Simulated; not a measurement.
Pr₂O₃:
```xyz
5
Lattice="3.7788 0.0000 0.0000 -1.8894 3.2725 0.0000 0.0000 0.0000 5.8552" Properties=species:S:1:pos:R:3 pbc="T T T"
Pr     1.8894     1.0908     4.4358
Pr     0.0000     2.1817     1.4194
O      1.8894     1.0908     2.0678
O      0.0000     2.1817     3.7874
O      0.0000     0.0000     0.0000
```
The run is spin-polarised; directions of the spins, atom by atom: ↑ ↑ 0 0 0.

Relaxed with PBEsol.

**Question.** Which orbitals make up the states near the Fermi level at the PBEsol level (PAW)?

**Answer.** Within 0.5 eV of the Fermi level: Pr 4f 95 %. Projections are on Löwdin-orthogonalised atomic valence shells; empty p or d shells of many metals are not among them.

**Question.** Tabulate the density of states.

**Answer.** States/eV per cell of 5 atoms, in 0.25 eV bins, energy from the Fermi level.

```
E (eV)  total  Pr 4f  O 2p  Pr 5d
------  -----  -----  ----  -----
-7.85    0.00   0.00  0.00   0.00
-7.60    0.00   0.00  0.00   0.00
-7.35    0.00   0.00  0.00   0.00
-7.10    0.00   0.00  0.00   0.00
-6.85    0.00   0.00  0.00   0.00
-6.60    0.01   0.00  0.01   0.00
-6.35    0.39   0.01  0.24   0.12
-6.10    1.29   0.03  0.83   0.36
-5.85    5.34   0.12  3.59   1.35
-5.60    4.14   0.11  2.83   0.99
-5.35    7.52   0.20  5.21   1.74
-5.10    7.58   0.26  5.43   1.49
-4.85    5.42   0.24  3.97   0.89
-4.60    5.37   0.33  4.12   0.60
-4.35    5.61   0.34  4.33   0.67
-4.10    4.07   0.23  3.21   0.44
-3.85    6.92   0.49  5.54   0.58
-3.60    9.32   0.88  7.61   0.44
-3.35    7.25   0.63  6.11   0.22
-3.10    1.76   0.11  1.53   0.04
-2.85    0.00   0.00  0.00   0.00
-2.60    0.00   0.00  0.00   0.00
-2.35    0.00   0.00  0.00   0.00
-2.10    0.00   0.00  0.00   0.00
-1.85    0.00   0.00  0.00   0.00
-1.60    0.00   0.00  0.00   0.00
-1.35    0.00   0.00  0.00   0.00
-1.10    0.00   0.00  0.00   0.00
-0.85    0.00   0.00  0.00   0.00
-0.60    0.00   0.00  0.00   0.00
-0.35    9.11   8.55  0.04   0.43
-0.10    7.82   7.47  0.11   0.17
0.15    14.04  13.41  0.36   0.13
0.40    15.59  14.67  0.54   0.19
0.65     9.55   8.38  0.82   0.18
0.90     4.93   4.18  0.09   0.62
1.15    13.86  13.14  0.18   0.46
```

Space group P-3m1 (La2O3 or Ni2Al3 type). The workflow started from a Materials Project entry (that database holds measured and hypothetical structures alike); the Crystallography Open Database copy checked does not list it. COD files the formula under space group No. 150. Its standing as an ambient phase is unchecked. Symmetry was held in the PBEsol relaxation; its stability against distortions is not shown here. The final state is ferromagnetic, chosen from 2 collinear starts compared on coarse meshes (ties went to the first, and starts can fall back to one state), not a proven ground state. The 4f shell is in the valence, and the state reached may lie above the lowest one. No Hubbard U is applied. The measured gap is 3.90 eV (optical gap; temperature not stated; phase assumed; as given in arXiv:1208.0503), which this level misses. Scalar-relativistic: spin–orbit coupling is off unless named, which matters more the heavier the elements.

Potentials: the later of the program's two PAW sets.
